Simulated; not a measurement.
# BSiNH (doublet): correlated methods under varied settings at a displaced geometry (v2)

Aim: run BSiNH (doublet) at one geometry under a spread of methods and options, and see what each costs and gives.

The runs use an electronic-structure code, Gaussian basis; the settings change from run to run.

19 further runs of the same task are left out: 6 that didn't finish, 13 set aside as unsound or not needed.

## 1. The geometry

The geometry is a PBE0/def2-TZVP stationary point (not a proven minimum) with its atoms shifted at random (size 0.100 Å).

4 atoms, charge 0, spin multiplicity 2.

Atoms are counted from 1 here; the program's logs count them from 0.

Bond lengths: B1–Si2 2.112 Å, Si2–N3 1.576 Å, N3–H4 1.011 Å. Angles: B1–Si2–N3 119.9°, Si2–N3–H4 177.0°.

## 2. MP2 on ROHF/cc-pVDZ

in.yaml reads:

```yaml
crystal:
  periodic: [false, false, false]
  atoms:
    - {symbol: B, position_ang: [0.108918, -0.553147, 1.875467]}
    - {symbol: Si, position_ang: [-0.055956, 0.437868, 0.017242]}
    - {symbol: N, position_ang: [0.020664, -0.387647, -1.323647]}
    - {symbol: H, position_ang: [0.103773, -0.881009, -2.202507]}
basis:
  gaussian: {orbitals: cc-pVDZ}
magnetization: {spin_polarized: false, initial_magnetization: 1}
correlation: {method: mp2, electrons: valence}
output: {forces: true}
```

Run with:

```bash
dft run in.yaml --threads 1 --pin off --events-out ev --progress --plain --max-ram 2393MiB
```

The log of the run (excerpt; [...] marks lines left out):

```text
Functional definition: HF
  name "HF"
  cite "Fock, Z. Phys. 61, 126 (1930) doi:10.1007/BF01340294"
  parent pbe
[...]
498 factors; integrals over basis functions are off by at most 1.0e-3 eV
[...]
mean field -10025.70160446 eV, -368.4377382995 hartree, gradient 2.6e-6 eV, S^2 0.750000; 9 other end points of the search recorded, 0 dependent functions left out
[...]
unrestricted determinant -10026.27555124 eV, -368.4588304544 hartree, S^2 1.5512
7 core orbitals not correlated: weight in the atoms' cores, before any rotation towards them, 1.000 or more for the frozen orbitals, at most 0.000 for the correlated occupied ones
reference -10025.70160446 eV, -368.4377382995 hartree; 7, 6 occupied and 37, 38 virtual orbitals, 498 factors
second order -8.73979163 eV of doubles, -0.05466901 eV of singles
[...]
Total energy: -10034.49606511 eV, -368.7609287671 hartree
Atom 0 at     0.108918    -0.553147     1.875467 Å, force     0.033974    -0.253979     0.308940 eV/Å
Atom 1 at    -0.055956     0.437868     0.017242 Å, force    -0.147429     0.344552    -0.429756 eV/Å
Atom 2 at     0.020664    -0.387647    -1.323647 Å, force     0.273178    -0.094052     0.226907 eV/Å
Atom 3 at     0.103773    -0.881009    -2.202507 Å, force    -0.159723     0.003479    -0.106091 eV/Å
Dipole moment:    -0.479864     0.321796    -0.556655 e Å
```

It took 2.1 s on 1 thread of Intel Xeon 6975P-C, shared host.

## 3. MP2 on ROHF/cc-pVDZ

in.yaml, as its differences from that of step 2:

```diff
@@ -11,2 +11 @@
 correlation: {method: mp2, electrons: valence}
-output: {forces: true}
```

The command is unchanged.

The log of the run (excerpt; [...] marks lines left out):

```text
Functional definition: HF
  name "HF"
  cite "Fock, Z. Phys. 61, 126 (1930) doi:10.1007/BF01340294"
  parent pbe
[...]
498 factors; integrals over basis functions are off by at most 1.0e-3 eV
[...]
mean field -10025.70160446 eV, -368.4377382995 hartree, gradient 2.6e-6 eV, S^2 0.750000; 9 other end points of the search recorded, 0 dependent functions left out
[...]
unrestricted determinant -10026.27555124 eV, -368.4588304544 hartree, S^2 1.5512
7 core orbitals not correlated: weight in the atoms' cores, before any rotation towards them, 1.000 or more for the frozen orbitals, at most 0.000 for the correlated occupied ones
reference -10025.70160446 eV, -368.4377382995 hartree; 7, 6 occupied and 37, 38 virtual orbitals, 498 factors
second order -8.73979163 eV of doubles, -0.05466901 eV of singles
Total energy: -10034.49606511 eV, -368.7609287671 hartree
```

It took 1.8 s on 1 thread of Intel Xeon 6975P-C, shared host.

## 4. CISD/def2-mTZVP

in.yaml, as its differences from that of step 3:

```diff
@@ -8,4 +8,6 @@
 basis:
-  gaussian: {orbitals: cc-pVDZ}
+  gaussian: {orbitals: def2-mTZVP}
 magnetization: {spin_polarized: false, initial_magnetization: 1}
-correlation: {method: mp2, electrons: valence}
+hamiltonian: {pseudopotentials: {relativity: scalar}}
+correlation: {active_space: {ras: {orbitals: [6, 1, 49], electrons: 13, max_holes: 2, max_particles: 2}, fixed_orbitals: true}}
+accuracy: high
```

Same command.

The log of the run (excerpt; [...] marks lines left out):

```text
Functional definition: HF
  name "HF"
  cite "Fock, Z. Phys. 61, 126 (1930) doi:10.1007/BF01340294"
  parent pbe
[...]
1134 factors; integrals over basis functions are off by at most 3.4e-9 eV
[...]
mean field -10041.98887952 eV, -369.0362846178 hartree, gradient 2.8e-8 eV, S^2 0.750000; 12 other end points of the search recorded, 0 dependent functions left out
reference -10041.98887952 eV, -369.0362846178 hartree; 14, 13 occupied and 49, 50 virtual orbitals, 1134 factors
state -10050.28731713 eV, -369.3412465751 hartree
Total energy: -10050.28731713 eV, -369.3412465751 hartree
Relativity: scalar
```

Run time: 17 s. Hardware: 1 thread of Intel Xeon 6975P-C, shared host.

From the report: 224,966 determinants.

## 5. CISD/cc-pVDZ

in.yaml reads:

```yaml
crystal:
  periodic: [false, false, false]
  atoms:
    - {symbol: B, position_ang: [0.108918, -0.553147, 1.875467]}
    - {symbol: Si, position_ang: [-0.055956, 0.437868, 0.017242]}
    - {symbol: N, position_ang: [0.020664, -0.387647, -1.323647]}
    - {symbol: H, position_ang: [0.103773, -0.881009, -2.202507]}
basis:
  gaussian: {orbitals: cc-pVDZ, fitting: {mean_field: def2-universal-jkfit}}
magnetization: {spin_polarized: false, initial_magnetization: 1}
correlation: {active_space: {ras: {orbitals: [6, 1, 37], electrons: 13, max_holes: 2, max_particles: 2}, fixed_orbitals: true}}
scf: {lower_state_search: light}
output: {forces: true}
```

The command is unchanged.

The log of the run (excerpt; [...] marks lines left out):

```text
Functional definition: HF
  name "HF"
  cite "Fock, Z. Phys. 61, 126 (1930) doi:10.1007/BF01340294"
  parent pbe
[...]
298 factors; integrals over basis functions are off by at most 2.0e-1 eV
[...]
mean field -10025.70033597 eV, -368.4376916832 hartree, gradient 4.8e-9 eV, S^2 0.750000; 9 other end points of the search recorded, 0 dependent functions left out
reference -10025.70033597 eV, -368.4376916832 hartree; 14, 13 occupied and 37, 38 virtual orbitals, 298 factors
state -10034.12228455 eV, -368.7471925849 hartree
[...]
Total energy: -10034.12228455 eV, -368.7471925849 hartree
Atom 0 at     0.108918    -0.553147     1.875467 Å, force     0.061864    -0.391220     0.708215 eV/Å
Atom 1 at    -0.055956     0.437868     0.017242 Å, force    -0.064653    -0.181179    -1.709740 eV/Å
Atom 2 at     0.020664    -0.387647    -1.323647 Å, force     0.125791     0.359199     0.690911 eV/Å
Atom 3 at     0.103773    -0.881009    -2.202507 Å, force    -0.123002     0.213200     0.310615 eV/Å
Dipole moment:    -0.247544     0.278995    -0.321029 e Å
```

It took 9 s on 1 thread of Intel Xeon 6975P-C, shared host; peak memory 0.27 GiB.

From the report: 128,582 determinants.

## 6. MP2 on ROHF/6-31G

in.yaml reads:

```yaml
crystal:
  periodic: [false, false, false]
  atoms:
    - {symbol: B, position_ang: [0.108918, -0.553147, 1.875467]}
    - {symbol: Si, position_ang: [-0.055956, 0.437868, 0.017242]}
    - {symbol: N, position_ang: [0.020664, -0.387647, -1.323647]}
    - {symbol: H, position_ang: [0.103773, -0.881009, -2.202507]}
basis:
  gaussian: {orbitals: 6-31G, fitting: {mean_field: def2-universal-jkfit}}
magnetization: {spin_polarized: false, initial_magnetization: 1}
correlation: {method: mp2, electrons: valence}
scf: {lower_state_search: off}
```

Launched as before.

The log of the run (excerpt; [...] marks lines left out):

```text
Functional definition: HF
  name "HF"
  cite "Fock, Z. Phys. 61, 126 (1930) doi:10.1007/BF01340294"
  parent pbe
[...]
298 factors; integrals over basis functions are off by at most 2.2e-2 eV
[...]
mean field -10023.53413191 eV, -368.3580851521 hartree, gradient 2.0e-6 eV, S^2 0.750000; 0 other end points of the search recorded, 0 dependent functions left out
7 core orbitals not correlated: weight in the atoms' cores, before any rotation towards them, 1.000 or more for the frozen orbitals, at most 0.000 for the correlated occupied ones
reference -10023.53413191 eV, -368.3580851521 hartree; 7, 6 occupied and 19, 20 virtual orbitals, 298 factors
second order -5.81682165 eV of doubles, -0.02336268 eV of singles
Total energy: -10029.37431623 eV, -368.5727079674 hartree
Checks for a lower state left out: stability, starts, cluster_reference, orbital_swaps, neighbouring_geometries, increment
```

Wall time 0.18 s (1 thread of Intel Xeon 6975P-C, shared host).

## 7. HF/cc-pVDZ

in.yaml reads:

```yaml
crystal:
  periodic: [false, false, false]
  atoms:
    - {symbol: B, position_ang: [0.108918, -0.553147, 1.875467]}
    - {symbol: Si, position_ang: [-0.055956, 0.437868, 0.017242]}
    - {symbol: N, position_ang: [0.020664, -0.387647, -1.323647]}
    - {symbol: H, position_ang: [0.103773, -0.881009, -2.202507]}
basis:
  gaussian: {orbitals: cc-pVDZ, point_charges: [{charge: -0.50, position_ang: [3.085, 0.367, -0.937]}]}
magnetization: {spin_polarized: true, initial_magnetization: 1}
hamiltonian: {xc: hf}
scf: {lower_state_search: off}
output: {orbitals: {seedname: orbitals}}
```

Same command.

The log of the run:

```text
Functional definition: HF
  name "HF"
  cite "Fock, Z. Phys. 61, 126 (1930) doi:10.1007/BF01340294"
  parent pbe
  exchange = exact_x
  correlation = 0
these checks for a lower state are left out or cut short: stability, starts, cluster_reference, orbital_swaps, neighbouring_geometries, increment
498 factors; integrals over basis functions are off by at most 1.0e-3 eV
mean field evaluation 1: about -10020.6314 eV, gradient 2.9e1 eV
mean field evaluation 2: about -10020.6722 eV, gradient 2.9e1 eV
mean field evaluation 4: about -10025.5741 eV, gradient 3.3e0 eV
mean field evaluation 8: about -10025.8377 eV, gradient 4.2e-1 eV
mean field evaluation 16: about -10026.0734 eV, gradient 1.6e0 eV
mean field -10026.29546137 eV, -368.4595621383 hartree, gradient 3.0e-6 eV, S^2 1.524668; 0 other end points of the search recorded, 0 dependent functions left out
reference -10026.29546137 eV, -368.4595621383 hartree; 14, 13 occupied and 37, 38 virtual orbitals, 498 factors
Total energy: -10026.29546137 eV, -368.4595621383 hartree
Checks for a lower state left out: stability, starts, cluster_reference, orbital_swaps, neighbouring_geometries, increment
```

Wall time 0.36 s (1 thread of Intel Xeon 6975P-C, shared host).

From the report: ⟨S²⟩ of the determinant 1.525 (pure doublet: 0.75). The determinant is far from a pure spin state, so its energy mixes those of several spin states (harmless only where they are near-degenerate, as at dissociation).

## 8. CASCI(5,4)/STO-3G

in.yaml reads:

```yaml
crystal:
  periodic: [false, false, false]
  atoms:
    - {symbol: B, position_ang: [0.108918, -0.553147, 1.875467]}
    - {symbol: Si, position_ang: [-0.055956, 0.437868, 0.017242]}
    - {symbol: N, position_ang: [0.020664, -0.387647, -1.323647]}
    - {symbol: H, position_ang: [0.103773, -0.881009, -2.202507]}
basis:
  gaussian: {orbitals: STO-3G}
magnetization: {spin_polarized: false, initial_magnetization: 1}
correlation: {active_space: {window: {electrons: 5, orbitals: 4}, fixed_orbitals: true}}
```

The command is unchanged.

The log of the run:

```text
Functional definition: HF
  name "HF"
  cite "Fock, Z. Phys. 61, 126 (1930) doi:10.1007/BF01340294"
  parent pbe
  exchange = exact_x
  correlation = 0
235 factors; integrals over basis functions are off by at most 3.0e-5 eV
mean field evaluation 1: about -9900.1632 eV, gradient 3.0e1 eV
mean field evaluation 2: about -9900.1959 eV, gradient 3.0e1 eV
mean field evaluation 4: about -9904.3935 eV, gradient 2.1e0 eV
mean field evaluation 8: about -9904.4295 eV, gradient 2.8e-1 eV
mean field evaluation 16: about -9904.6756 eV, gradient 2.8e-2 eV
mean field evaluation 32: about -9904.5760 eV, gradient 1.7e0 eV
mean field evaluation 64: about -9904.6733 eV, gradient 3.0e-1 eV
mean field evaluation 96: about -9904.4194 eV, gradient 1.4e-3 eV
mean field -9904.67561276 eV, -363.9901151387 hartree, gradient 1.9e-6 eV, S^2 0.750000; 12 other end points of the search recorded, 0 dependent functions left out
reference -9904.67561276 eV, -363.9901151387 hartree; 14, 13 occupied and 6, 7 virtual orbitals, 235 factors
state -9905.24781859 eV, -364.0111433152 hartree
Total energy: -9905.24781859 eV, -364.0111433152 hartree
```

Run time: 0.27 s. Hardware: 1 thread of Intel Xeon 6975P-C, shared host.

From the report: 24 determinants; active occupations 2.00, 1.91, 0.99, 0.10.

## 9. HF/STO-3G

in.yaml reads:

```yaml
crystal:
  periodic: [false, false, false]
  atoms:
    - {symbol: B, position_ang: [0.108918, -0.553147, 1.875467]}
    - {symbol: Si, position_ang: [-0.055956, 0.437868, 0.017242]}
    - {symbol: N, position_ang: [0.020664, -0.387647, -1.323647]}
    - {symbol: H, position_ang: [0.103773, -0.881009, -2.202507]}
basis:
  gaussian: {orbitals: STO-3G, fitting: {mean_field: def2-universal-jkfit}}
magnetization: {spin_polarized: true, initial_magnetization: 1}
hamiltonian: {xc: hf}
scf: {lower_state_search: full}
output: {orbitals: {seedname: orbitals}}
```

The command is unchanged.

The log of the run (excerpt; [...] marks lines left out):

```text
Functional definition: HF
  name "HF"
  cite "Fock, Z. Phys. 61, 126 (1930) doi:10.1007/BF01340294"
  parent pbe
[...]
298 factors; integrals over basis functions are off by at most 7.5e-3 eV
[...]
mean field -9905.60625202 eV, -364.0243155005 hartree, gradient 3.5e-6 eV, S^2 1.629887; 15 other end points of the search recorded, 0 dependent functions left out
reference -9905.60625202 eV, -364.0243155005 hartree; 14, 13 occupied and 6, 7 virtual orbitals, 298 factors
Total energy: -9905.60625202 eV, -364.0243155005 hartree
```

Run time: 0.81 s. Hardware: 1 thread of Intel Xeon 6975P-C, shared host.

From the report: ⟨S²⟩ of the determinant 1.630 (pure doublet: 0.75). The determinant is far from a pure spin state, so its energy mixes those of several spin states (harmless only where they are near-degenerate, as at dissociation).

## 10. CCSD(T)/cc-pVDZ

in.yaml reads:

```yaml
crystal:
  periodic: [false, false, false]
  atoms:
    - {symbol: B, position_ang: [0.108918, -0.553147, 1.875467]}
    - {symbol: Si, position_ang: [-0.055956, 0.437868, 0.017242]}
    - {symbol: N, position_ang: [0.020664, -0.387647, -1.323647]}
    - {symbol: H, position_ang: [0.103773, -0.881009, -2.202507]}
basis:
  gaussian: {orbitals: cc-pVDZ, fitting: {mean_field: def2-universal-jkfit}}
magnetization: {spin_polarized: false, initial_magnetization: 1}
hamiltonian: {xc: {name: PBE0}}
correlation: {method: ccsd_t, electrons: valence}
output: {forces: true}
```

Same command.

The log of the run (excerpt; [...] marks lines left out):

```text
Functional definition: PBE0
  name "PBE0"
  cite "Adamo & Barone, J. Chem. Phys. 110, 6158 (1999) doi:10.1063/1.478522"
  cite "Perdew, Burke & Ernzerhof, Phys. Rev. Lett. 77, 3865 (1996) doi:10.1103/PhysRevLett.77.3865"
  parent pbe
[...]
298 factors; integrals over basis functions are off by at most 2.0e-1 eV
[...]
mean field -10048.27133805 eV, -369.2671607104 hartree, gradient 2.7e-6 eV, S^2 0.750000; 5 other end points of the search recorded, 0 dependent functions left out
[...]
unrestricted determinant -10026.27429120 eV, -368.4587841488 hartree, S^2 1.5513
7 core orbitals not correlated: weight in the atoms' cores, before any rotation towards them, 1.000 or more for the frozen orbitals, at most 0.000 for the correlated occupied ones
reference -10025.22014949 eV, -368.4200451555 hartree; 7, 6 occupied and 37, 38 virtual orbitals, 298 factors
second order -9.53488884 eV of doubles, -0.35444670 eV of singles
cycle   1  -9.18723963 eV  change    6.9e-1 eV  update   1.9e-1
[...]
cycle  36  -9.97640390 eV  change    7.1e-8 eV  update   7.8e-8
perturbative correction -0.63241705 eV, -0.0232408980 hartree
[...]
Total energy: -10035.82897044 eV, -368.8099121345 hartree
Atom 0 at     0.108918    -0.553147     1.875467 Å, force     0.030424    -0.186736     0.352284 eV/Å
Atom 1 at    -0.055956     0.437868     0.017242 Å, force    -0.073112     0.559789     0.233174 eV/Å
Atom 2 at     0.020664    -0.387647    -1.323647 Å, force     0.060722    -0.407684    -0.608559 eV/Å
Atom 3 at     0.103773    -0.881009    -2.202507 Å, force    -0.018034     0.034631     0.023100 eV/Å
Dipole moment:    -0.004693     0.096874    -0.267588 e Å
```

Wall time 9.5 s (1 thread of Intel Xeon 6975P-C, shared host).

From the report: correlation -10.6088 eV; T1 0.019; largest double amplitude 0.15. The orbitals are Kohn-Sham ones, so correlation energy and T1 don't compare with those on Hartree-Fock orbitals.

## 11. The runs in one table

| level | correlated | functions | energy (eV) | time |
| --- | --- | --- | --- | --- |
| MP2 on ROHF/cc-pVDZ | valence | 51 | -10034.4961 | 2.1 s |
| MP2 on ROHF/cc-pVDZ | valence | 51 | -10034.4961 | 1.8 s |
| CISD/def2-mTZVP (relativity set) | outside noble gas | 63 | -10050.2873 | 17 s |
| CISD/cc-pVDZ | outside noble gas | 51 | -10034.1223 | 9 s |
| MP2 on ROHF/6-31G | valence | 33 | -10029.3743 | 0.18 s |
| HF/cc-pVDZ (beside a point charge) |  | 51 | -10026.2955 | 0.36 s |
| CASCI(5,4)/STO-3G |  | 20 | -9905.2478 | 0.27 s |
| HF/STO-3G |  | 20 | -9905.6063 | 0.81 s |
| CCSD(T)/cc-pVDZ (on PBE0 orbitals) | valence | 51 | -10035.8290 | 9.5 s |

## 12. What came out

| quantity | value |
| --- | --- |
| runs | 9 |
| quickest | MP2 on ROHF/6-31G, 0.18 s |
| slowest | CISD/def2-mTZVP (relativity set), 17 s |

Total energies in different bases, with other cores or another treatment of relativity can't be set against each other. CISD/def2-mTZVP (relativity set) took 95 times as long as MP2 on ROHF/6-31G; the jobs differ in more than the method.
